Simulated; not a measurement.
# CHS radical: one molecule under many settings, part 2 of 2

Gaussian basis; the settings change from run to run.

**6. r2SCAN/6-31++G****

This run has atoms shaken by 0.08 Å, D3(BJ) with three-body dispersion, high accuracy.

File in.yaml:

```yaml
crystal:
  periodic: [false, false, false]
  atoms:
    - {symbol: C, position_ang: [-0.125167, 0.417762, -0.071466]}
    - {symbol: S, position_ang: [1.066357, -0.235251, 0.662540]}
    - {symbol: H, position_ang: [-0.982844, -0.225350, -0.444762]}
basis:
  gaussian: {orbitals: "6-31++G**"}
magnetization: {spin_polarized: true, initial_magnetization: 1}
hamiltonian: {xc: {name: r2SCAN}, dispersion: d3bjatm}
accuracy: high
output: {forces: true}
```

Launch:

```
$ dft run in.yaml --threads 2 --pin off --events-out ev --progress --plain --max-ram 32768MiB --backend cpu
```

The log of the run:

```text
Functional definition: r2SCAN
  name "r2SCAN"
  cite "Furness, Kaplan, Ning, Perdew & Sun, J. Phys. Chem. Lett. 11, 8208 (2020) doi:10.1021/acs.jpclett.0c02405"
  cite "Furness, Kaplan, Ning, Perdew & Sun, J. Phys. Chem. Lett. 11, 9248 (2020) doi:10.1021/acs.jpclett.0c03077"
  parent r2scan
  parameter k0 = 0.174
  parameter k1 = 0.065
  parameter a1 = 4.9479
  exchange = r2scan_x(k0 = k0, k1 = k1, a1 = a1)
  correlation = r2scan_c
872 factors; integrals over basis functions are off by at most 3.8e-9 eV
mean field evaluation 1: about -11876.2260 eV, gradient 3.9e1 eV
mean field evaluation 2: about -11842.7714 eV, gradient 7.3e1 eV
mean field evaluation 4: about -11884.0904 eV, gradient 3.7e0 eV
mean field evaluation 8: about -11884.1790 eV, gradient 8.6e-2 eV
mean field evaluation 16: about -11884.1792 eV, gradient 8.9e-5 eV
mean field -11884.17916410 eV, -436.7355288946 hartree, gradient 8.0e-8 eV, S^2 0.754319; 0 other end points of the search recorded, 0 dependent functions left out
the calculation of the forces begins
reference -11884.17917248 eV, -436.7355292029 hartree; 12, 11 occupied and 36, 37 virtual orbitals, 872 factors
Total energy: -11884.18799083 eV, -436.7358532710 hartree
Atom 0 at    -0.125167     0.417762    -0.071466 Å, force    -2.128924    -0.643192    -1.059358 eV/Å
Atom 1 at     1.066357    -0.235251     0.662540 Å, force     1.650592    -0.406904     0.947478 eV/Å
Atom 2 at    -0.982844    -0.225350    -0.444762 Å, force     0.478332     1.050096     0.111880 eV/Å
Dipole moment:    -0.131436    -0.214874    -0.041004 e Å
```

It took 2.6 s on 2 threads of AMD EPYC 7R13, shared host.

Largest force 2.463 eV/Å, dipole 1.23 D, ⟨S²⟩ 0.754.

**7. CAM-B3LYP/ANO-RCC-VTZP**

File in.yaml:

```yaml
crystal:
  periodic: [false, false, false]
  atoms:
    - {symbol: C, position_ang: [-0.151549, 0.343815, -0.042860]}
    - {symbol: S, position_ang: [1.141951, -0.221280, 0.601777]}
    - {symbol: H, position_ang: [-0.990402, -0.122535, -0.558918]}
basis:
  gaussian: {orbitals: ANO-RCC-VTZP}
magnetization: {spin_polarized: true, initial_magnetization: 1}
hamiltonian: {xc: {name: CAM-B3LYP}}
output: {forces: true}
```

Launched as before.

The log of the run:

```text
Functional definition: CAM-B3LYP
  name "CAM-B3LYP"
  cite "Yanai, Tew & Handy, Chem. Phys. Lett. 393, 51 (2004) doi:10.1016/j.cplett.2004.06.011"
  cite "Iikura, Tsuneda, Yanai & Hirao, J. Chem. Phys. 115, 3540 (2001) doi:10.1063/1.1383587"
  cite "Becke, Phys. Rev. A 38, 3098 (1988) doi:10.1103/PhysRevA.38.3098"
  cite "Lee, Yang & Parr, Phys. Rev. B 37, 785 (1988) doi:10.1103/PhysRevB.37.785"
  cite "Vosko, Wilk & Nusair, Can. J. Phys. 58, 1200 (1980) doi:10.1139/p80-159"
  parameter alpha = 0.19
  parameter beta = 0.46
  parameter omega = 0.33/bohr
  parameter ac = 0.81
  # Exact exchange under (alpha + beta erf(omega r))/r, Becke's under what is left of 1/r.
  exchange = (1 - alpha - beta)*b88_x + beta*b88_x_sr(omega) + alpha*exact_x + beta*exact_x_lr(omega)
  correlation = (1 - ac)*vwn5_c + ac*lyp_c
608 factors; their error is unknown
160 factors; integrals over basis functions are off by at most 1.5e-4 eV
mean field evaluation 1: about -11914.6923 eV, gradient 2.1e1 eV
mean field evaluation 2: about -11912.6243 eV, gradient 2.8e1 eV
mean field evaluation 4: about -11916.7652 eV, gradient 8.7e-1 eV
mean field evaluation 8: about -11916.7740 eV, gradient 7.1e-2 eV
mean field evaluation 16: about -11916.8223 eV, gradient 1.1e-3 eV
mean field -11916.82228792 eV, -437.9351415688 hartree, gradient 2.4e-5 eV, S^2 0.758318; 1 other end points of the search recorded, 0 dependent functions left out
the calculation of the forces begins
reference -11916.82238895 eV, -437.9351452817 hartree; 12, 11 occupied and 66, 67 virtual orbitals, 608 factors
Total energy: -11916.82238895 eV, -437.9351452817 hartree
Relativity: scalar
Atom 0 at    -0.151549     0.343815    -0.042860 Å, force     0.001949    -0.087924    -0.009275 eV/Å
Atom 1 at     1.141951    -0.221280     0.601777 Å, force    -0.107810     0.040007    -0.054563 eV/Å
Atom 2 at    -0.990402    -0.122535    -0.558918 Å, force     0.105860     0.047917     0.063838 eV/Å
Dipole moment:    -0.126941    -0.147223    -0.087113 e Å
```

Wall time 2.2 s (2 threads of AMD EPYC 7R13, shared host).

Largest force 0.133 eV/Å, dipole 1.02 D, ⟨S²⟩ 0.758.

**8. SPW92/6-31G**

Set apart from the defaults: density fitting with cc-pVTZ-jkfit, high accuracy.

in.yaml: that of step 7 with these lines changed.

```diff
@@ -7,5 +7,6 @@
 basis:
-  gaussian: {orbitals: ANO-RCC-VTZP}
+  gaussian: {orbitals: 6-31G, fitting: {mean_field: cc-pVTZ-jkfit}}
 magnetization: {spin_polarized: true, initial_magnetization: 1}
-hamiltonian: {xc: {name: CAM-B3LYP}}
+hamiltonian: {xc: {name: SPW92}}
+accuracy: high
 output: {forces: true}
```

The command is unchanged.

The log of the run:

```text
Functional definition: SPW92
  name "SPW92"
  cite "Dirac, Proc. Camb. Phil. Soc. 26, 376 (1930) doi:10.1017/S0305004100016108"
  cite "Slater, Phys. Rev. 81, 385 (1951) doi:10.1103/PhysRev.81.385"
  cite "Perdew & Wang, Phys. Rev. B 45, 13244 (1992) doi:10.1103/PhysRevB.45.13244"
  exchange = slater_x
  correlation = pw_c
230 factors; integrals over basis functions are off by at most 5.4e-3 eV
mean field evaluation 1: about -11832.5031 eV, gradient 2.9e1 eV
mean field evaluation 2: about -11818.8335 eV, gradient 4.9e1 eV
mean field evaluation 4: about -11836.7812 eV, gradient 2.5e0 eV
mean field evaluation 8: about -11836.8217 eV, gradient 6.9e-3 eV
mean field evaluation 16: about -11836.8217 eV, gradient 5.2e-8 eV
mean field -11836.82172440 eV, -434.9951750857 hartree, gradient 4.8e-8 eV, S^2 0.752575; 3 other end points of the search recorded, 0 dependent functions left out
the calculation of the forces begins
reference -11836.82172619 eV, -434.9951751516 hartree; 12, 11 occupied and 12, 13 virtual orbitals, 230 factors
Total energy: -11836.82172619 eV, -434.9951751516 hartree
Atom 0 at    -0.151549     0.343815    -0.042860 Å, force    -2.429196     1.352732    -1.176330 eV/Å
Atom 1 at     1.141951    -0.221280     0.601777 Å, force     2.811115    -1.193603     1.405025 eV/Å
Atom 2 at    -0.990402    -0.122535    -0.558918 Å, force    -0.381919    -0.159130    -0.228695 eV/Å
Dipole moment:    -0.177117    -0.181981    -0.118789 e Å
```

It took 0.45 s on 2 threads of AMD EPYC 7R13, shared host.

Largest force 3.362 eV/Å, dipole 1.35 D, ⟨S²⟩ 0.753.

**9. SVWN5/def2-SVPD**

Options: charge +1, multiplicity 1, a grid of angular degree 11.

File in.yaml:

```yaml
crystal:
  periodic: [false, false, false]
  atoms:
    - {symbol: C, position_ang: [-0.151549, 0.343815, -0.042860]}
    - {symbol: S, position_ang: [1.141951, -0.221280, 0.601777]}
    - {symbol: H, position_ang: [-0.990402, -0.122535, -0.558918]}
basis:
  gaussian: {orbitals: def2-SVPD, final_grid: {core_spheres: 5, valence_spheres: 4, degree: 11}}
total_charge: 1
hamiltonian: {xc: {name: SVWN5}}
```

Same command.

The log of the run:

```text
Functional definition: SVWN5
  name "SVWN5"
  cite "Dirac, Proc. Camb. Phil. Soc. 26, 376 (1930) doi:10.1017/S0305004100016108"
  cite "Slater, Phys. Rev. 81, 385 (1951) doi:10.1103/PhysRev.81.385"
  cite "Vosko, Wilk & Nusair, Can. J. Phys. 58, 1200 (1980) doi:10.1139/p80-159"
  exchange = slater_x
  correlation = vwn5_c
503 factors; their error is unknown
mean field evaluation 1: about -11813.9648 eV, gradient 7.1e1 eV
mean field evaluation 2: about -11771.3258 eV, gradient 1.2e2 eV
mean field evaluation 4: about -11825.6091 eV, gradient 1.6e1 eV
mean field evaluation 8: about -11826.3509 eV, gradient 1.2e-1 eV
mean field evaluation 16: about -11826.3205 eV, gradient 2.3e-4 eV
mean field -11826.32054380 eV, -434.6092638168 hartree, gradient 4.5e-5 eV, S^2 0.000000; 0 other end points of the search recorded, 0 dependent functions left out
reference -11826.32058803 eV, -434.6092654422 hartree; 11, 11 occupied and 44, 44 virtual orbitals, 503 factors
Total energy: -11826.32058803 eV, -434.6092654422 hartree
```

It took 0.2 s on 2 threads of AMD EPYC 7R13, shared host.

**10. B3LYP5/def2-SVP**

in.yaml: that of step 9 with these lines changed.

```diff
@@ -7,4 +7,4 @@
 basis:
-  gaussian: {orbitals: def2-SVPD, final_grid: {core_spheres: 5, valence_spheres: 4, degree: 11}}
-total_charge: 1
-hamiltonian: {xc: {name: SVWN5}}
+  gaussian: {orbitals: def2-SVP}
+magnetization: {spin_polarized: true, initial_magnetization: 1}
+hamiltonian: {xc: {name: B3LYP5}}
```

The command is unchanged.

The log of the run:

```text
Functional definition: B3LYP5
  name "B3LYP5"
  cite "Stephens, Devlin, Chabalowski & Frisch, J. Phys. Chem. 98, 11623 (1994) doi:10.1021/j100096a001"
  cite "Becke, Phys. Rev. A 38, 3098 (1988) doi:10.1103/PhysRevA.38.3098"
  cite "Lee, Yang & Parr, Phys. Rev. B 37, 785 (1988) doi:10.1103/PhysRevB.37.785"
  cite "Vosko, Wilk & Nusair, Can. J. Phys. 58, 1200 (1980) doi:10.1139/p80-159"
  parameter a0 = 0.2
  parameter ax = 0.72
  parameter ac = 0.81
  exchange = (1 - a0 - ax)*slater_x + ax*b88_x + a0*exact_x
  correlation = (1 - ac)*vwn5_c + ac*lyp_c
359 factors; integrals over basis functions are off by at most 9.5e-4 eV
mean field evaluation 1: about -11875.5845 eV, gradient 2.9e1 eV
mean field evaluation 2: about -11864.6239 eV, gradient 4.9e1 eV
mean field evaluation 4: about -11879.9291 eV, gradient 1.5e0 eV
mean field evaluation 8: about -11879.9878 eV, gradient 6.7e-2 eV
mean field evaluation 16: about -11879.9880 eV, gradient 2.6e-4 eV
mean field -11879.98800960 eV, -436.5815068075 hartree, gradient 2.2e-5 eV, S^2 0.754368; 1 other end points of the search recorded, 0 dependent functions left out
reference -11879.98814338 eV, -436.5815117239 hartree; 12, 11 occupied and 25, 26 virtual orbitals, 359 factors
Total energy: -11879.98814338 eV, -436.5815117239 hartree
```

It took 0.45 s on 2 threads of AMD EPYC 7R13, shared host.

⟨S²⟩ 0.754.

**11. The runs in one table**

```
                 level  charge  multiplicity               geometry  functions  energy (eV)    time
     HSE06/aug-pcseg-2       0             2                relaxed        119   -11881.636   1.9 s
        BCCD(T)/6-31G*       0             2  relaxed, point charge         36   -11868.165   1.9 s
    wPBEh/ANO-RCC-VTZP       0             2                relaxed         78   -11912.594   1.9 s
    r2SCANh/def2-TZVPD       0             2  relaxed, point charge         92   -11885.391   2.1 s
      r2SCAN/6-31++G**       0             2                 shaken         48   -11884.188   2.6 s
CAM-B3LYP/ANO-RCC-VTZP       0             2                relaxed         78   -11916.822   2.2 s
           SPW92/6-31G       0             2                relaxed         24   -11836.822  0.45 s
       SVWN5/def2-SVPD       1             1                relaxed         55   -11826.321   0.2 s
       B3LYP5/def2-SVP       0             2                relaxed         37   -11879.988  0.45 s
```

**12. Outcome**

What follows sums up all 2 parts.

| quantity | value |
| --- | --- |
| runs | 9 |
| quickest | SVWN5/def2-SVPD, 0.2 s |
| slowest | r2SCAN/6-31++G**, 2.6 s |
| spread of total energies, same state and geometry | 80.0 eV |
| dipole, same state and geometry | 1.00 to 1.35 D |

What this shows: Run time spans a factor of 13, from SVWN5/def2-SVPD to r2SCAN/6-31++G**. The jobs differ in tasks and options as well as level. Total energies at one charge and spin differ by 80 eV between levels, so only differences within one level mean anything. Some of these runs are scalar-relativistic and others not, which shifts the totals of all-electron atoms past neon by eV; core potentials, where a basis has them, take the core out of the total altogether. At the PBE0-D4/def2-TZVP geometry and in the same state, runs without warnings or point charges leave forces up to 3.36 eV/Å (SPW92/6-31G). At that geometry and state the dipole changes by 35 % between the lowest and highest value.
